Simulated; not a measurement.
With DFT-r²SCAN with PAW potentials, MgCl$_{2}$ in the trigonal phase (R-3m; Mg on 3a, Cl on 6c) relaxes to a = 3.643 Å, c = 18.253 Å. Mg has 6 nearest neighbours from 2.51 Å (octahedral); Cl has 3 nearest neighbours from 2.51 Å (trigonal pyramidal). Against the elements it lies at -2.09 eV/atom, with no fitted shifts.

The Kohn–Sham gap is 6.47 eV (smallest direct gap 6.47 eV).

Measured, for comparison: gap (eV) 7.50 [temperature not stated; as given in Andrés Aguado, Andrés Ayuela, José M. López et al., Journal of the Physical Society of Japan (1999), arXiv:cond-mat/9901145] against 6.47. The calculation is for a static lattice.

The first step of the workflow began from a Materials Project structure, measured or hypothetical; the Crystallography Open Database files this formula in space group No. 166, but the cells were not matched. Its standing as an ambient phase is unchecked. The r²SCAN relaxation kept the symmetry of its start; its stability against distortions is not shown here. A crystal of weakly bound layers computed without a dispersion correction: the cell and the soft elastic constants depend strongly on that. The references are the lowest solids computed at this level, not always the standard phases (solids in place of the gases).

Potentials: the later of the program's two PAW sets.
